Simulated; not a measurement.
We consider fcc Cu, described by r²SCAN (PAW).

Settings: plane-wave cutoff 600 eV, 30×30×30 k mesh, Fermi–Dirac smearing of a width set by the program, no spin polarisation, scalar-relativistic PAW data made under PBE.

Computed at the level's own relaxed cell.

```xyz
1
Lattice="0.0000 1.7884 1.7884 1.7884 0.0000 1.7884 1.7884 1.7884 0.0000" Properties=species:S:1:pos:R:3 pbc="T T T"
Cu     0.0000     0.0000     0.0000
```

**Question.** Give the elastic tensor (Voigt notation, GPa, ions relaxed, in the Cartesian axes of the cell as printed).

**Answer.** 
```
  202.2   142.9   142.9     0.0     0.0     0.0
  142.9   202.2   142.9     0.0     0.0     0.0
  142.9   142.9   202.2     0.0     0.0     0.0
    0.0     0.0     0.0    93.7     0.0     0.0
    0.0     0.0     0.0     0.0    93.7     0.0
    0.0     0.0     0.0     0.0     0.0    93.7
```

Measured, for comparison: elastic constant C11 176 GPa, elastic constant C12 125 GPa, elastic constant C44 81.8 GPa (0 K, extrapolated to 0 K; zero-point effects included; as tabulated in Malica and Corso (2021), arXiv:2109.00459). Computed (rounded) less measured: elastic constant C11 +15 %, elastic constant C12 +14 %, elastic constant C44 +15 %.

The computed numbers hold no vibrational or temperature effects.
